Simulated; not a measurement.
We consider rock-salt ScN, described by rVV10 (plane waves, PAW).

Settings: plane-wave cutoff 520 eV, 14×14×14 k mesh, Fermi–Dirac smearing 0.01 eV, scalar-relativistic PAW data made under PBE.

Energies at three volumes about the minimum:

```json
[
 {"V (Å³/atom)": "11.386", "E − E_lowest (meV/atom)": "2.99"},
 {"V (Å³/atom)": "11.619", "E − E_lowest (meV/atom)": "0.00"},
 {"V (Å³/atom)": "11.851", "E − E_lowest (meV/atom)": "2.75"}
]
```

Problem. Fit a parabola by hand: where is the minimum, what lattice constant follows, and what is the bulk modulus?

Solution. Slopes: (0.00 − 2.99)/(11.619 − 11.386) = -12.833 and (2.75 − 0.00)/(11.851 − 11.619) = 11.853 meV/Å³. Curvature E″ = 2 × (11.853 − (-12.833))/(11.851 − 11.386) = 106.176 meV/Å⁶. From the middle of the first interval, the slope vanishes at V0 = 11.5025 − (-12.833)/106.176 = 11.623 Å³/atom. B = V0 E″ = 11.623 × 106.176 meV/Å³ × 0.1602 GPa per meV/Å³ = 198 GPa. With 8 atoms in the cube, a = (8 × 11.623)^(1/3) = 4.530 Å. The full Birch–Murnaghan fit to all volumes gives V0 = 11.619 Å³/atom and B0 = 198 GPa.

Measured, for comparison: lattice constant a 4.501 Å (room temperature, not corrected to a static lattice, our sources range from 4.500 to 4.520; as tabulated in Ekuma et al. (2012), arXiv:1206.4277).
